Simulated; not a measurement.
# N₂ (triplet): the correlation ladder at distance N1–N2 = 1.266 Å, 6-31G, part 2 of 2

Gaussian basis; 6-31G, core rule «outside noble gas», up to 2 orbitals frozen. Earlier steps stand in the parts before.

### Step 12. CASSCF and MRCISD+Q, 4 electrons in 4 orbitals

The input, in.yaml:

```yaml
crystal:
  periodic: [false, false, false]
  atoms:
    - {symbol: N, position_ang: [0.000000, 0.000000, 0.000000]}
    - {symbol: N, position_ang: [0.000000, 0.000000, 1.266308]}
basis:
  gaussian: {orbitals: 6-31G}
magnetization: {spin_polarized: false, initial_magnetization: 2}
correlation: {method: fic_mrcisd_q, electrons: outside_noble_gas, active_space: {window: {electrons: 4, orbitals: 4}}}
```

Run with:

```sh
> dft run in.yaml --threads 1 --pin off --events-out ev --progress --plain --max-ram 2393MiB
```

What it wrote (excerpt; [...] marks lines left out):

```text
Functional definition: HF
  name "HF"
  cite "Fock, Z. Phys. 61, 126 (1930) doi:10.1007/BF01340294"
  parent pbe
[...]
269 factors; integrals over basis functions are off by at most 5.2e-5 eV
[...]
mean field -2957.38307648 eV, -108.6818234745 hartree, gradient 1.8e-6 eV, S^2 2.000000; 8 other end points of the search recorded, 0 dependent functions left out
reference -2957.38307648 eV, -108.6818234745 hartree; 8, 6 occupied and 10, 12 virtual orbitals, 269 factors
state -2959.39257501 eV, -108.7556711834 hartree
contracted CI cycle   1: correlation 0.00000000 eV, 0.0000000000 hartree, residual 1.63e1 eV
contracted CI cycle   2: correlation -3.44716668 eV, -0.1266810390 hartree, residual 2.82e0 eV
contracted CI cycle   3: correlation -3.57907856 eV, -0.1315287111 hartree, residual 6.76e-1 eV
contracted CI cycle   4: correlation -3.58745346 eV, -0.1318364831 hartree, residual 1.75e-1 eV
contracted CI cycle   5: correlation -3.58809628 eV, -0.1318601061 hartree, residual 6.08e-2 eV
contracted CI cycle   6: correlation -3.58817799 eV, -0.1318631091 hartree, residual 2.16e-2 eV
contracted CI cycle   7: correlation -3.58818887 eV, -0.1318635087 hartree, residual 9.96e-3 eV
contracted CI cycle   8: correlation -3.58819125 eV, -0.1318635962 hartree, residual 4.00e-3 eV
contracted CI cycle   9: correlation -3.58819154 eV, -0.1318636070 hartree, residual 1.11e-3 eV
state -2959.39257501 eV, -108.7556711834 hartree; corrected -2963.17757541 eV, -108.8947673822 hartree
Total energy: -2963.17757541 eV, -108.8947673822 hartree
```

Run time: 0.57 s. Hardware: 1 thread of Arm Neoverse V1, shared host.

From the report: 8 determinants; active occupations 1.42, 1.42, 0.58, 0.58.

### Step 13. CASSCF and NEVPT2, 4 electrons in 4 orbitals

The input, in.yaml:

```yaml
crystal:
  periodic: [false, false, false]
  atoms:
    - {symbol: N, position_ang: [0.000000, 0.000000, 0.000000]}
    - {symbol: N, position_ang: [0.000000, 0.000000, 1.266308]}
basis:
  gaussian: {orbitals: 6-31G}
magnetization: {spin_polarized: false, initial_magnetization: 2}
correlation: {method: sc_nevpt2, electrons: outside_noble_gas, active_space: {window: {electrons: 4, orbitals: 4}}}
```

The command is unchanged.

What it wrote:

```text
Functional definition: HF
  name "HF"
  cite "Fock, Z. Phys. 61, 126 (1930) doi:10.1007/BF01340294"
  parent pbe
  exchange = exact_x
  correlation = 0
269 factors; integrals over basis functions are off by at most 5.2e-5 eV
mean field evaluation 1: about -2955.0536 eV, gradient 8.9e0 eV
mean field evaluation 2: about -2955.0629 eV, gradient 9.0e0 eV
mean field evaluation 4: about -2955.4071 eV, gradient 5.4e-1 eV
mean field evaluation 8: about -2955.4082 eV, gradient 1.7e-4 eV
mean field evaluation 16: about -2957.3217 eV, gradient 2.9e0 eV
mean field evaluation 32: about -2957.3863 eV, gradient 5.6e-1 eV
mean field evaluation 64: about -2955.4082 eV, gradient 4.4e-4 eV
mean field -2957.38307648 eV, -108.6818234745 hartree, gradient 1.8e-6 eV, S^2 2.000000; 8 other end points of the search recorded, 0 dependent functions left out
reference -2957.38307648 eV, -108.6818234745 hartree; 8, 6 occupied and 10, 12 virtual orbitals, 269 factors
state -2959.39257501 eV, -108.7556711834 hartree
state -2959.39257501 eV, -108.7556711834 hartree; corrected -2962.70882363 eV, -108.8775410724 hartree
Total energy: -2962.70882363 eV, -108.8775410724 hartree
```

It took 0.21 s on 1 thread of Arm Neoverse V1, shared host.

From the report: 8 determinants; active occupations 1.42, 1.42, 0.58, 0.58.

### Step 14. CASSCF and MRCISD+Q, 10 electrons in 8 orbitals

The input, in.yaml:

```yaml
crystal:
  periodic: [false, false, false]
  atoms:
    - {symbol: N, position_ang: [0.000000, 0.000000, 0.000000]}
    - {symbol: N, position_ang: [0.000000, 0.000000, 1.266308]}
basis:
  gaussian: {orbitals: 6-31G}
magnetization: {spin_polarized: false, initial_magnetization: 2}
correlation: {method: fic_mrcisd_q, electrons: outside_noble_gas, active_space: {window: {electrons: 10, orbitals: 8}, shells: [{species: "N", l: s, shell: 2}, {species: "N", l: p, shell: 2}]}}
```

Same command.

What it wrote (excerpt; [...] marks lines left out):

```text
Functional definition: HF
  name "HF"
  cite "Fock, Z. Phys. 61, 126 (1930) doi:10.1007/BF01340294"
  parent pbe
[...]
405 factors; integrals over basis functions are off by at most 2.7e-8 eV
[...]
mean field -2957.38309218 eV, -108.6818240514 hartree, gradient 1.8e-6 eV, S^2 2.000000; 9 other end points of the search recorded, 0 dependent functions left out
reference -2957.38309218 eV, -108.6818240514 hartree; 8, 6 occupied and 10, 12 virtual orbitals, 405 factors
state -2960.91390030 eV, -108.8115788565 hartree
contracted CI cycle   1: correlation 0.00000000 eV, 0.0000000000 hartree, residual 1.31e1 eV
contracted CI cycle   2: correlation -2.20068455 eV, -0.0808736655 hartree, residual 2.50e0 eV
contracted CI cycle   3: correlation -2.28242834 eV, -0.0838776944 hartree, residual 5.26e-1 eV
contracted CI cycle   4: correlation -2.28651894 eV, -0.0840280213 hartree, residual 1.23e-1 eV
contracted CI cycle   5: correlation -2.28672037 eV, -0.0840354235 hartree, residual 2.76e-2 eV
contracted CI cycle   6: correlation -2.28673032 eV, -0.0840357893 hartree, residual 5.36e-3 eV
contracted CI cycle   7: correlation -2.28673071 eV, -0.0840358034 hartree, residual 9.06e-4 eV
state -2960.91390030 eV, -108.8115788565 hartree; corrected -2963.27725731 eV, -108.8984306246 hartree
Total energy: -2963.27725731 eV, -108.8984306246 hartree
Checks for a lower state left out: starts, orbital_swaps
```

It took 1.6 s on 1 thread of Arm Neoverse V1, shared host.

From the report: 396 determinants; active occupations 2.00, 1.99, 1.97, 1.44, 1.44, 0.57, 0.57, 0.04.

### Step 15. CASSCF and NEVPT2, 10 electrons in 8 orbitals

The input, in.yaml:

```yaml
crystal:
  periodic: [false, false, false]
  atoms:
    - {symbol: N, position_ang: [0.000000, 0.000000, 0.000000]}
    - {symbol: N, position_ang: [0.000000, 0.000000, 1.266308]}
basis:
  gaussian: {orbitals: 6-31G}
magnetization: {spin_polarized: false, initial_magnetization: 2}
correlation: {method: sc_nevpt2, electrons: outside_noble_gas, active_space: {window: {electrons: 10, orbitals: 8}, shells: [{species: "N", l: s, shell: 2}, {species: "N", l: p, shell: 2}]}}
```

Launched as before.

What it wrote (excerpt; [...] marks lines left out):

```text
Functional definition: HF
  name "HF"
  cite "Fock, Z. Phys. 61, 126 (1930) doi:10.1007/BF01340294"
  parent pbe
[...]
405 factors; integrals over basis functions are off by at most 2.7e-8 eV
[...]
mean field -2957.38309218 eV, -108.6818240514 hartree, gradient 1.8e-6 eV, S^2 2.000000; 9 other end points of the search recorded, 0 dependent functions left out
reference -2957.38309218 eV, -108.6818240514 hartree; 8, 6 occupied and 10, 12 virtual orbitals, 405 factors
state -2960.91390030 eV, -108.8115788565 hartree
state -2960.91390030 eV, -108.8115788565 hartree; corrected -2962.73046533 eV, -108.8783363900 hartree
Total energy: -2962.73046533 eV, -108.8783363900 hartree
Checks for a lower state left out: starts, orbital_swaps
```

It took 0.87 s on 1 thread of Arm Neoverse V1, shared host.

From the report: 396 determinants; active occupations 2.00, 1.99, 1.97, 1.44, 1.44, 0.57, 0.57, 0.04.

### Step 16. Full CI

The input, in.yaml:

```yaml
crystal:
  periodic: [false, false, false]
  atoms:
    - {symbol: N, position_ang: [0.000000, 0.000000, 0.000000]}
    - {symbol: N, position_ang: [0.000000, 0.000000, 1.266308]}
basis:
  gaussian: {orbitals: 6-31G}
magnetization: {spin_polarized: false, initial_magnetization: 2}
correlation: {method: fci, electrons: outside_noble_gas}
```

The command is unchanged.

What it wrote (excerpt; [...] marks lines left out):

```text
Functional definition: HF
  name "HF"
  cite "Fock, Z. Phys. 61, 126 (1930) doi:10.1007/BF01340294"
  parent pbe
[...]
405 factors; integrals over basis functions are off by at most 2.7e-8 eV
[...]
mean field -2957.38309218 eV, -108.6818240514 hartree, gradient 1.8e-6 eV, S^2 2.000000; 9 other end points of the search recorded, 0 dependent functions left out
[...]
determinant -2957.38309218 eV, -108.6818240514 hartree, with singles and doubles -2962.63318990 eV, -108.8747615840 hartree
determinant -2955.40825707 eV, -108.6092501996 hartree, with singles and doubles -2961.86527507 eV, -108.8465412343 hartree
2 core orbitals not correlated: weight in the atoms' cores, before any rotation towards them, 1.000 or more for the frozen orbitals, at most 0.000 for the correlated occupied ones
reference -2957.38309218 eV, -108.6818240514 hartree; 6, 4 occupied and 10, 12 virtual orbitals, 405 factors
state -2963.29681566 eV, -108.8991493809 hartree
Total energy: -2963.29681566 eV, -108.8991493809 hartree
```

Wall time 31 s (1 thread of Arm Neoverse V1, shared host); peak memory 0.26 GiB.

From the report: 2,388,528 determinants, symmetry B1u.

### Step 17. How many determinants matter

Natural occupations of the FCI state about the gap (report; correlated orbitals 1 to 10): 1.984, 1.974, 1.960, 1.437, 1.437, 0.557, 0.557, 0.039, 0.014, 0.011. The count of effectively unpaired electrons, Σ n²(2 − n)², is 2.62; a single determinant of this spin has 2.

### Step 18. Misses and costs

The yardstick is full CI for this spin, exact in this basis with these frozen cores. Rows without a time are mean-field rows or come out of runs for another level: lower rungs of the coupled-cluster runs, CASSCF and MRCISD of the multireference runs, or the Hartree-Fock search. The times of RCCSD(T), UCCSD(T) include forces.

Differences are taken before rounding.

```csv
method,energy from the lowest ROHF (kJ/mol),from FCI (kJ/mol),time
ROHF,0.0,+570.6,
UHF,-17.9,+552.7,
RMP2,-444.3,+126.3,
UMP2,-381.0,+189.6,
CISD,-479.8,+90.8,1.1 s
RCCSD,-509.8,+60.8,
UCCSD,-510.9,+59.7,
RCCSD(T),-542.4,+28.2,0.87 s
UCCSD(T),-543.6,+27.0,1.1 s
BCCD(T),-543.1,+27.5,0.87 s
RCCSDT,-566.8,+3.8,
UCCSDT,-567.5,+3.1,
CISDTQ,-567.5,+3.1,9 s
RCCSDT(Q),-574.4,-3.8,4 s
UCCSDT(Q),-575.0,-4.4,3.8 s
RCCSDTQ,-570.4,+0.2,42 s
UCCSDTQ,-570.4,+0.2,45 s
CASSCF pair,-193.9,+376.7,
NEVPT2 pair,-513.9,+56.7,0.21 s
MRCISD pair,-540.1,+30.5,
MRCISD+Q pair,-559.1,+11.5,0.57 s
CASSCF valence,-340.7,+229.9,
NEVPT2 valence,-515.9,+54.6,0.87 s
MRCISD valence,-561.3,+9.3,
MRCISD+Q valence,-568.7,+1.9,1.6 s
FCI,-570.6,0,31 s
```

Among the levels timed on like hardware and quicker than the yardstick, those that no quicker one beats, quickest first: NEVPT2 pair (0.21 s, +56.7 kJ/mol); MRCISD+Q pair (0.57 s, +11.5 kJ/mol); MRCISD+Q valence (1.6 s, +1.9 kJ/mol).


### Step 19. Summary of results

What follows sums up all 2 parts.

| quantity | value |
| --- | --- |
| FCI from the ROHF energy | -5.9137 eV |
| RMP2 from FCI | +126.3 kJ/mol |
| UMP2 from FCI | +189.6 kJ/mol |
| RCCSD from FCI | +60.8 kJ/mol |
| RCCSD(T) from FCI | +28.2 kJ/mol |
| UCCSD(T) from FCI | +27.0 kJ/mol |
| RCCSDT(Q) from FCI | -3.8 kJ/mol |
| UCCSDT(Q) from FCI | -4.4 kJ/mol |
| NEVPT2 pair from FCI | +56.7 kJ/mol |
| MRCISD+Q pair from FCI | +11.5 kJ/mol |
| NEVPT2 valence from FCI | +54.6 kJ/mol |
| levels within 1 kcal/mol (43 meV) | RCCSDT, UCCSDT, CISDTQ, RCCSDT(Q), RCCSDTQ, UCCSDTQ, MRCISD+Q valence |
| T1 diagnostic | 0.016 |
| effectively unpaired electrons | 2.62 |

RCCSD(T) lands +28.2 kJ/mol from the yardstick (4.9 % of the correlation energy). The occupations show static correlation (2.62 effectively unpaired electrons where one determinant has 2). Of the multireference levels listed MRCISD+Q valence comes nearest in total energy (+1.9 kJ/mol), which doesn't show that its space is the better one. These misses are within one basis, not against nature; the frozen cores of restricted and unrestricted runs differ, which can shift their rows.

Levels on UHF freeze UHF's core orbitals, full CI those of ROHF, so the U rows can settle a little off it for that reason alone.

With open shells the CI space here admits some higher excitations, so it is larger than plain CISD.

Huber and Herzberg's tables give the ground state of this molecule as 1Σg+; the runs here treat another spin state.

For cost: MRCISD+Q valence gets within 1.9 kJ/mol in 1.6 s, where FCI took 31 s; the quickest level in the cost chart, NEVPT2 pair, takes 0.21 s and misses by 56.7 kJ/mol.
